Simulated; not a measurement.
Molecule: HS, net charge 0, doublet state. SMILES: [SH]
Geometry from a B3LYP-D3(BJ)/def2-TZVP optimisation:
```xyz
2

S      0.0000     0.0000    -0.0793
H      0.0000     0.0000     1.2681
```
Charge 0, spin multiplicity 2.

B3LYP/6-31G* beside other levels, property by property. Conventions: no spin-orbit coupling; valence correlation only; each state is the SCF solution reached for its charge and spin; atomisation electronic, to ground-state atoms; open shells spin-unrestricted; non-relativistic; 6-31G* and kin with 6d, 5d where marked. CBS(X,Y): correlation extrapolated as X^-3; Hartree-Fock from the larger set (for Q and 5 zeta extrapolated as (X+1)exp(-9√X)). First-principles rows: single points at B3LYP-D3(BJ) geometries, with unscaled harmonic terms from B3LYP/6-31G* at its own minima, enthalpies of formation by atomisation with measured atoms. Anions need diffuse functions, which STO-3G, LANL2DZ, def2-SVP, cc-pVDZ and Pople sets without + lack.

Measured values: G2/97 table in ASE (Curtiss et al.); they hold spin-orbit and core effects, anharmonicity. Coupled cluster is a level with limits of its own, used here on species with T1 under 0.025 (0.045 for open shells) and stable references: (a) CCSD(T)/CBS(aug-cc-pV(T+d)Z,aug-cc-pV(Q+d)Z); (b) CCSD(T)/CBS(cc-pV(Q+d)Z,cc-pV(5+d)Z).

```
property                                        B3LYP/6-31G*  B3LYP/def2-TZVPD  PBE0/def2-TZVPD  wB97X-V/def2-TZVPD            to compare with
----------------------------------------------  ---------------------  -------------------------  ------------------------  ---------------------------  -------------------------
vertical electron affinity to the singlet (eV)                   1.80                       2.34                      2.23                         2.26   2.36 coupled cluster (a)
atomisation energy (kcal/mol)                                    84.5                       88.0                      86.7                         88.8   87.5 coupled cluster (b)
enthalpy of formation at 298 K (kcal/mol)                        36.6                       33.1                      34.5                         32.3              34.2 measured
vertical ionisation energy to the triplet (eV)                  10.41                      10.48                     10.36                        10.46  10.42 coupled cluster (a)
```

As the rows show:
- vertical electron affinity to the singlet: B3LYP/6-31G* lies 0.56 eV below coupled cluster.
- atomisation energy: B3LYP/6-31G* lies 3.0 kcal/mol below coupled cluster.
- enthalpy of formation at 298 K: B3LYP/6-31G* lies 2.4 kcal/mol above the measured value.
- vertical ionisation energy to the triplet: B3LYP/6-31G* lies 0.01 eV below coupled cluster.

The properties are those with a value to compare with, at most eight drawn at random. No case is left out for the size of its miss. Left out are saddle points of the reference geometry, anions that the best level run finds unbound, excited spin states, species near biochemistry, cases with under five habitual levels, runs that failed or whose electronic state is in doubt, and table entries that another table contradicts.
